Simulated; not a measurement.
# AlO− (singlet): one geometry, many settings

What do other methods and options give for AlO− (singlet) at this geometry, and how long do they take?

Method: the settings change from run to run; program: unnamed code, Gaussian basis.

28 further runs of the same task are left out: 7 for a known fault of the program, 8 that didn't finish, 13 set aside as unsound or not needed.

### 1 What is computed

The geometry is a PBE0/def2-TZVPD stationary point (not a proven minimum) of the parent state, kept for this charge and spin.

2 atoms, charge -1, spin multiplicity 1.

Atoms are counted from 1 here; the program's logs count them from 0.

Bond lengths: Al1–O2 1.657 Å.

### 2 MRCISD+Q(relaxed)(10,6)/def2-SVP

Contents of in.yaml:

```yaml
crystal:
  periodic: [false, false, false]
  atoms:
    - {symbol: Al, position_ang: [0.000000, 0.000000, 0.000000]}
    - {symbol: O, position_ang: [0.000000, 0.000000, 1.656900]}
basis:
  gaussian: {orbitals: def2-SVP}
total_charge: -1
correlation: {method: fic_mrcisd_q_relaxed, electrons: outside_noble_gas, active_space: {window: {electrons: 10, orbitals: 6}}}
```

Started as:

```console
dft run in.yaml --threads 1 --pin off --events-out ev --progress --plain --max-ram 2393MiB
```

The program printed (excerpt; [...] marks lines left out):

```text
Functional definition: HF
  name "HF"
  cite "Fock, Z. Phys. 61, 126 (1930) doi:10.1007/BF01340294"
  parent pbe
[...]
286 factors; integrals over basis functions are off by at most 5.5e-4 eV
[...]
mean field -8616.13685898 eV, -316.6371893404 hartree, gradient 1.9e-6 eV, S^2 0.000000; 0 other end points of the search recorded, 0 dependent functions left out
reference -8616.13685898 eV, -316.6371893404 hartree; 11, 11 occupied and 21, 21 virtual orbitals, 286 factors
state -8616.80085210 eV, -316.6615906372 hartree
contracted CI cycle   1: correlation -0.00000000 eV, -0.0000000000 hartree, residual 2.49e1 eV
contracted CI cycle   2: correlation -5.53462297 eV, -0.2033936427 hartree, residual 6.35e0 eV
contracted CI cycle   3: correlation -6.02212701 eV, -0.2213090858 hartree, residual 2.25e0 eV
contracted CI cycle   4: correlation -6.10121268 eV, -0.2242154306 hartree, residual 8.35e-1 eV
contracted CI cycle   5: correlation -6.11138458 eV, -0.2245892408 hartree, residual 3.21e-1 eV
contracted CI cycle   6: correlation -6.11303922 eV, -0.2246500477 hartree, residual 1.59e-1 eV
contracted CI cycle   7: correlation -6.11349952 eV, -0.2246669634 hartree, residual 7.51e-2 eV
contracted CI cycle   8: correlation -6.11359563 eV, -0.2246704953 hartree, residual 3.77e-2 eV
contracted CI cycle   9: correlation -6.11362337 eV, -0.2246715148 hartree, residual 1.55e-2 eV
contracted CI cycle  10: correlation -6.11362748 eV, -0.2246716660 hartree, residual 6.47e-3 eV
contracted CI cycle  11: correlation -6.11362811 eV, -0.2246716891 hartree, residual 2.30e-3 eV
contracted CI cycle  12: correlation -6.11362819 eV, -0.2246716922 hartree, residual 1.08e-3 eV
contracted CI cycle  13: correlation -6.11362821 eV, -0.2246716929 hartree, residual 4.50e-4 eV
state -8616.80085210 eV, -316.6615906372 hartree; corrected -8623.53160452 eV, -316.9089412266 hartree
Total energy: -8623.53160452 eV, -316.9089412266 hartree
```

Run time: 0.6 s. Hardware: 1 thread of Intel Xeon 6975P-C, shared host.

From the report: 14 determinants; active occupations 2.00, 2.00, 2.00, 2.00, 1.93, 0.07.

### 3 NEVPT2(6,3)/6-31G

Contents of in.yaml:

```yaml
crystal:
  periodic: [false, false, false]
  atoms:
    - {symbol: Al, position_ang: [0.000000, 0.000000, 0.000000]}
    - {symbol: O, position_ang: [0.000000, 0.000000, 1.656900]}
basis:
  gaussian: {orbitals: 6-31G}
total_charge: -1
correlation: {method: sc_nevpt2, electrons: valence, active_space: {window: {electrons: 6, orbitals: 3}}}
scf: {lower_state_search: off}
```

Same command.

The program printed (excerpt; [...] marks lines left out):

```text
Functional definition: HF
  name "HF"
  cite "Fock, Z. Phys. 61, 126 (1930) doi:10.1007/BF01340294"
  parent pbe
[...]
216 factors; integrals over basis functions are off by at most 1.4e-4 eV
[...]
mean field -8618.61921772 eV, -316.7284143413 hartree, gradient 9.3e-6 eV, S^2 0.000000; 0 other end points of the search recorded, 0 dependent functions left out
reference -8618.61921772 eV, -316.7284143413 hartree; 11, 11 occupied and 11, 11 virtual orbitals, 216 factors
state -8618.61921772 eV, -316.7284143413 hartree
state -8618.61921772 eV, -316.7284143413 hartree; corrected -8623.24942757 eV, -316.8985714148 hartree
WARN: 3 active orbitals are nearly empty or full. The corrections depend on them more than the energy does, and are more stable in an active space without them
Total energy: -8623.24942757 eV, -316.8985714148 hartree
Checks for a lower state left out: stability, starts, cluster_reference, orbital_swaps, neighbouring_geometries, increment
```

Run time: 0.12 s. Hardware: 1 thread of Intel Xeon 6975P-C, shared host.

From the report: 1 determinant; active occupations 2.00, 2.00, 2.00. The report marks this result as in doubt.

### 4 CCSD on RHF/def2-SVPD

Contents of in.yaml:

```yaml
crystal:
  periodic: [false, false, false]
  atoms:
    - {symbol: Al, position_ang: [0.000000, 0.000000, 0.000000]}
    - {symbol: O, position_ang: [0.000000, 0.000000, 1.656900]}
basis:
  gaussian: {orbitals: def2-SVPD}
total_charge: -1
magnetization: {spin_polarized: false}
correlation: {method: ccsd, electrons: valence}
accuracy: high
scf: {lower_state_search: off}
```

The command is unchanged.

The program printed (excerpt; [...] marks lines left out):

```text
Functional definition: HF
  name "HF"
  cite "Fock, Z. Phys. 61, 126 (1930) doi:10.1007/BF01340294"
  parent pbe
[...]
776 factors; integrals over basis functions are off by at most 3.9e-9 eV
[...]
mean field -8616.79057216 eV, -316.6612128565 hartree, gradient 2.0e-8 eV, S^2 0.000000; 0 other end points of the search recorded, 0 dependent functions left out
6 core orbitals not correlated: weight in the atoms' cores, before any rotation towards them, 1.000 or more for the frozen orbitals, at most 0.000 for the correlated occupied ones
reference -8616.79057216 eV, -316.6612128565 hartree; 5, 5 occupied and 36, 36 virtual orbitals, 776 factors
second order -7.63724702 eV of doubles, -0.00000000 eV of singles
cycle   1  -7.13071680 eV  change    5.1e-1 eV  update   1.6e-1
[...]
cycle  24  -7.64770421 eV  change   9.8e-10 eV  update  9.6e-10
Total energy: -8624.43827637 eV, -316.9422608023 hartree
Checks for a lower state left out: stability, starts, cluster_reference, orbital_swaps, neighbouring_geometries, increment
```

It took 0.48 s on 1 thread of Intel Xeon 6975P-C, shared host.

From the report: correlation -7.6477 eV; T1 0.033; largest double amplitude 0.10.

### 5 CCSD(T)/aug-cc-pVDZ

Contents of in.yaml:

```yaml
crystal:
  periodic: [false, false, false]
  atoms:
    - {symbol: Al, position_ang: [0.000000, 0.000000, 0.000000]}
    - {symbol: O, position_ang: [0.000000, 0.000000, 1.656900]}
basis:
  gaussian: {orbitals: aug-cc-pVDZ}
total_charge: -1
magnetization: {spin_polarized: true, initial_magnetization: 0}
hamiltonian: {xc: {name: PBE0}}
correlation: {method: ccsd_t, electrons: valence}
scf: {omitted_lower_state_checks: [cluster_reference]}
```

The command is unchanged.

The program printed (excerpt; [...] marks lines left out):

```text
Functional definition: PBE0
  name "PBE0"
  cite "Adamo & Barone, J. Chem. Phys. 110, 6158 (1999) doi:10.1063/1.478522"
  cite "Perdew, Burke & Ernzerhof, Phys. Rev. Lett. 77, 3865 (1996) doi:10.1103/PhysRevLett.77.3865"
  parent pbe
[...]
492 factors; integrals over basis functions are off by at most 7.1e-4 eV
[...]
mean field -8639.97250401 eV, -317.5131331385 hartree, gradient 5.5e-6 eV, S^2 0.000000; 0 other end points of the search recorded, 0 dependent functions left out
6 core orbitals not correlated: weight in the atoms' cores, before any rotation towards them, 1.000 or more for the frozen orbitals, at most 0.000 for the correlated occupied ones
reference -8620.43218189 eV, -316.7950395458 hartree; 5, 5 occupied and 39, 39 virtual orbitals, 492 factors
second order -8.37219341 eV of doubles, -0.21809776 eV of singles
cycle   1  -7.29829645 eV  change     1.3e0 eV  update   2.1e-1
[...]
cycle  13  -8.02408575 eV  change   -7.4e-6 eV  update   4.9e-6
perturbative correction -0.46155877 eV, -0.0169619720 hartree
Total energy: -8628.91782642 eV, -317.1068812303 hartree
Checks for a lower state left out: cluster_reference
```

Run time: 1.4 s. Hardware: 1 thread of Intel Xeon 6975P-C, shared host.

From the report: ⟨S²⟩ of the determinant 0.000 (pure singlet: 0.00); correlation -8.4856 eV; T1 0.010; largest double amplitude 0.09. The orbitals are Kohn-Sham ones, so correlation energy and T1 don't compare with those on Hartree-Fock orbitals.

### 6 CCSD(T)/aug-cc-pVDZ

in.yaml: that of step 5 with these lines changed.

```diff
@@ -9,4 +9,3 @@
 magnetization: {spin_polarized: true, initial_magnetization: 0}
-hamiltonian: {xc: {name: PBE0}}
-correlation: {method: ccsd_t, electrons: valence}
-scf: {omitted_lower_state_checks: [cluster_reference]}
+hamiltonian: {xc: {name: B3LYP}}
+correlation: {method: ccsd_t, electrons: outside_noble_gas}
```

Same command.

The program printed (excerpt; [...] marks lines left out):

```text
Functional definition: B3LYP
  name "B3LYP"
  cite "Stephens, Devlin, Chabalowski & Frisch, J. Phys. Chem. 98, 11623 (1994) doi:10.1021/j100096a001"
  cite "Becke, Phys. Rev. A 38, 3098 (1988) doi:10.1103/PhysRevA.38.3098"
  cite "Lee, Yang & Parr, Phys. Rev. B 37, 785 (1988) doi:10.1103/PhysRevB.37.785"
  cite "Vosko, Wilk & Nusair, Can. J. Phys. 58, 1200 (1980) doi:10.1139/p80-159"
[...]
492 factors; integrals over basis functions are off by at most 7.1e-4 eV
[...]
mean field -8646.00428926 eV, -317.7347971580 hartree, gradient 2.0e-6 eV, S^2 0.000000; 0 other end points of the search recorded, 0 dependent functions left out
6 core orbitals not correlated: weight in the atoms' cores, before any rotation towards them, 1.000 or more for the frozen orbitals, at most 0.000 for the correlated occupied ones
reference -8620.34171543 eV, -316.7917149648 hartree; 5, 5 occupied and 39, 39 virtual orbitals, 492 factors
second order -8.45217981 eV of doubles, -0.27552832 eV of singles
cycle   1  -7.33207727 eV  change     1.4e0 eV  update   2.2e-1
[...]
cycle  13  -8.09363703 eV  change   -5.1e-6 eV  update   5.0e-6
perturbative correction -0.47050676 eV, -0.0172908045 hartree
Total energy: -8628.90585923 eV, -317.1064414442 hartree
```

It took 1.4 s on 1 thread of Intel Xeon 6975P-C, shared host.

From the report: ⟨S²⟩ of the determinant 0.000 (pure singlet: 0.00); correlation -8.5641 eV; T1 0.012; largest double amplitude 0.09. The orbitals are Kohn-Sham ones, so correlation energy and T1 don't compare with those on Hartree-Fock orbitals.

### 7 BCCD on UHF/def2-SVP

Contents of in.yaml:

```yaml
crystal:
  periodic: [false, false, false]
  atoms:
    - {symbol: Al, position_ang: [0.000000, 0.000000, 0.000000]}
    - {symbol: O, position_ang: [0.000000, 0.000000, 1.656900]}
basis:
  gaussian: {orbitals: def2-SVP}
total_charge: -1
magnetization: {spin_polarized: true, initial_magnetization: 0}
correlation: {method: bccd, electrons: all, diis_vectors: 2}
```

The command is unchanged.

The program printed (excerpt; [...] marks lines left out):

```text
Functional definition: HF
  name "HF"
  cite "Fock, Z. Phys. 61, 126 (1930) doi:10.1007/BF01340294"
  parent pbe
[...]
286 factors; integrals over basis functions are off by at most 5.5e-4 eV
[...]
mean field -8616.13685898 eV, -316.6371893404 hartree, gradient 5.5e-6 eV, S^2 0.000000; 11 other end points of the search recorded, 0 dependent functions left out
determinant -8616.13685898 eV, -316.6371893404 hartree, with singles and doubles -8623.57578297 eV, -316.9105647545 hartree
determinant -8613.91692117 eV, -316.5556081306 hartree, with singles and doubles -8619.69660540 eV, -316.7680076084 hartree
determinant -8613.38394781 eV, -316.5360217209 hartree, with singles and doubles -8619.87397478 eV, -316.7745258127 hartree
reference -8616.13685898 eV, -316.6371893404 hartree; 11, 11 occupied and 21, 21 virtual orbitals, 286 factors
second order -7.40895433 eV of doubles, -0.00000000 eV of singles
cycle   1  -7.32802340 eV  change    1.1e-1 eV  update   4.1e-2
[...]
cycle  10  -7.37371020 eV  change    1.5e-5 eV  update   1.1e-5
Total energy: -8623.51056918 eV, -316.9081681921 hartree
```

Wall time 1.6 s (1 thread of Intel Xeon 6975P-C, shared host).

From the report: ⟨S²⟩ of the determinant 0.000 (pure singlet: 0.00); correlation -7.3737 eV; largest double amplitude 0.08.

### 8 CCSDT on RHF/aug-cc-pVDZ

Contents of in.yaml:

```yaml
crystal:
  periodic: [false, false, false]
  atoms:
    - {symbol: Al, position_ang: [0.000000, 0.000000, 0.000000]}
    - {symbol: O, position_ang: [0.000000, 0.000000, 1.656900]}
basis:
  gaussian: {orbitals: aug-cc-pVDZ}
total_charge: -1
magnetization: {spin_polarized: false}
correlation: {method: ccsdt, electrons: outside_noble_gas}
```

Launched as before.

The program printed (excerpt; [...] marks lines left out):

```text
Functional definition: HF
  name "HF"
  cite "Fock, Z. Phys. 61, 126 (1930) doi:10.1007/BF01340294"
  parent pbe
[...]
817 factors; integrals over basis functions are off by at most 1.2e-7 eV
[...]
mean field -8620.73802444 eV, -316.8062790521 hartree, gradient 2.6e-6 eV, S^2 0.000000; 0 other end points of the search recorded, 0 dependent functions left out
6 core orbitals not correlated: weight in the atoms' cores, before any rotation towards them, 1.000 or more for the frozen orbitals, at most 0.000 for the correlated occupied ones
reference -8620.73802444 eV, -316.8062790521 hartree; 5, 5 occupied and 39, 39 virtual orbitals, 817 factors
second order -7.81630623 eV of doubles, -0.00000000 eV of singles
cycle   1  -7.30050468 eV  change    5.2e-1 eV  update   1.8e-1
[...]
cycle  21  -8.22495312 eV  change    1.8e-7 eV  update   7.8e-7
Total energy: -8628.96297756 eV, -317.1085405042 hartree
```

Run time: 3.5 s. Hardware: 1 thread of Intel Xeon 6975P-C, shared host.

From the report: correlation -8.2250 eV; T1 0.035; largest double amplitude 0.09.

### 9 BCCD(T) on RHF/6-31G*

Contents of in.yaml:

```yaml
crystal:
  periodic: [false, false, false]
  atoms:
    - {symbol: Al, position_ang: [0.000000, 0.000000, 0.000000]}
    - {symbol: O, position_ang: [0.000000, 0.000000, 1.656900]}
basis:
  gaussian: {orbitals: "6-31G*", point_charges: [{charge: 0.50, position_ang: [3.280, 0.475, -0.666]}]}
total_charge: -1
magnetization: {spin_polarized: false}
correlation: {method: bccd_t, electrons: all}
output: {forces: true}
```

The command is unchanged.

The program printed (excerpt; [...] marks lines left out):

```text
Functional definition: HF
  name "HF"
  cite "Fock, Z. Phys. 61, 126 (1930) doi:10.1007/BF01340294"
  parent pbe
[...]
290 factors; integrals over basis functions are off by at most 7.7e-4 eV
[...]
mean field -8621.56162745 eV, -316.8365459043 hartree, gradient 1.6e-6 eV, S^2 0.000000; 0 other end points of the search recorded, 0 dependent functions left out
reference -8621.56162745 eV, -316.8365459043 hartree; 11, 11 occupied and 23, 23 virtual orbitals, 290 factors
second order -7.48296443 eV of doubles, -0.00000000 eV of singles
cycle   1  -6.74404804 eV  change    7.4e-1 eV  update   1.8e-1
[...]
cycle  14  -7.37750276 eV  change    1.2e-5 eV  update   3.4e-6
perturbative correction -0.42022397 eV, -0.0154429460 hartree
[...]
Total energy: -8629.35935417 eV, -317.1231070760 hartree
Atom 0 at     0.000000     0.000000     0.000000 Å, force     0.538568     0.077994    -0.245757 eV/Å
Atom 1 at     0.000000     0.000000     1.656900 Å, force     0.018876     0.002734     0.123034 eV/Å
Dipole moment:    -0.310172    -0.044918     0.045154 e Å
```

Run time: 1.1 s. Hardware: 1 thread of Intel Xeon 6975P-C, shared host.

From the report: correlation -7.7977 eV; largest double amplitude 0.08.

### 10 BCCD(T) on UHF/aug-cc-pVDZ

Contents of in.yaml:

```yaml
crystal:
  periodic: [false, false, false]
  atoms:
    - {symbol: Al, position_ang: [0.000000, 0.000000, 0.000000]}
    - {symbol: O, position_ang: [0.000000, 0.000000, 1.656900]}
basis:
  gaussian: {orbitals: aug-cc-pVDZ}
total_charge: -1
magnetization: {spin_polarized: true, initial_magnetization: 0}
correlation: {method: bccd_t, electrons: outside_noble_gas}
```

The command is unchanged.

The program printed (excerpt; [...] marks lines left out):

```text
Functional definition: HF
  name "HF"
  cite "Fock, Z. Phys. 61, 126 (1930) doi:10.1007/BF01340294"
  parent pbe
[...]
492 factors; integrals over basis functions are off by at most 7.1e-4 eV
[...]
mean field -8620.73795766 eV, -316.8062765981 hartree, gradient 1.6e-6 eV, S^2 0.000000; 17 other end points of the search recorded, 0 dependent functions left out
determinant -8620.73795766 eV, -316.8062765981 hartree, with singles and doubles -8628.55570243 eV, -317.0935734191 hartree
determinant -8619.01884421 eV, -316.7431003438 hartree, with singles and doubles -8625.14088689 eV, -316.9680812627 hartree
determinant -8618.57587473 eV, -316.7268215159 hartree, with singles and doubles -8624.65872221 eV, -316.9503620377 hartree
determinant -8618.57554622 eV, -316.7268094434 hartree, with singles and doubles -8625.63410047 eV, -316.9862065274 hartree
determinant -8618.16444357 eV, -316.7117016995 hartree, with singles and doubles -8625.06470169 eV, -316.9652815082 hartree
determinant -8618.03202300 eV, -316.7068353334 hartree, with singles and doubles -8624.16269671 eV, -316.9321334366 hartree
determinant -8617.51440906 eV, -316.6878133719 hartree, with singles and doubles -8623.72010874 eV, -316.9158686289 hartree
6 core orbitals not correlated: weight in the atoms' cores, before any rotation towards them, 1.000 or more for the frozen orbitals, at most 0.000 for the correlated occupied ones
reference -8620.73795766 eV, -316.8062765981 hartree; 5, 5 occupied and 39, 39 virtual orbitals, 492 factors
second order -7.81629411 eV of doubles, -0.00000000 eV of singles
cycle   1  -7.72790590 eV  change    9.0e-2 eV  update   3.8e-2
[...]
cycle  10  -7.75871279 eV  change   -4.8e-6 eV  update   9.2e-6
perturbative correction -0.46107098 eV, -0.0169440461 hartree
Total energy: -8628.95774144 eV, -317.1083480803 hartree
```

Wall time 6.5 s (1 thread of Intel Xeon 6975P-C, shared host).

From the report: ⟨S²⟩ of the determinant 0.000 (pure singlet: 0.00); correlation -8.2198 eV; largest double amplitude 0.09.

### 11 The runs in one table

 † marks a result that the program doubts.

| level | correlated | functions | energy (eV) | time |
| --- | --- | --- | --- | --- |
| MRCISD+Q(relaxed)(10,6)/def2-SVP | outside noble gas | 32 | -8623.5316 | 0.6 s |
| NEVPT2(6,3)/6-31G † | valence | 22 | -8623.2494 | 0.12 s |
| CCSD on RHF/def2-SVPD | valence | 47 | -8624.4383 | 0.48 s |
| CCSD(T)/aug-cc-pVDZ (on PBE0 orbitals) | valence | 50 | -8628.9178 | 1.4 s |
| CCSD(T)/aug-cc-pVDZ (on B3LYP orbitals) | outside noble gas | 50 | -8628.9059 | 1.4 s |
| BCCD on UHF/def2-SVP | all | 32 | -8623.5106 | 1.6 s |
| CCSDT on RHF/aug-cc-pVDZ | outside noble gas | 50 | -8628.9630 | 3.5 s |
| BCCD(T) on RHF/6-31G* (beside a point charge) | all | 34 | -8629.3594 | 1.1 s |
| BCCD(T) on UHF/aug-cc-pVDZ | outside noble gas | 50 | -8628.9577 | 6.5 s |

### 12 What came out

| quantity | value |
| --- | --- |
| runs | 9 |
| quickest | NEVPT2(6,3)/6-31G †, 0.12 s |
| slowest | BCCD(T) on UHF/aug-cc-pVDZ, 6.5 s |

**Reading.** Total energies in different bases, with other cores or another treatment of relativity can't be set against each other. BCCD(T) on UHF/aug-cc-pVDZ took 54 times as long as NEVPT2(6,3)/6-31G †; the jobs differ in more than the method.
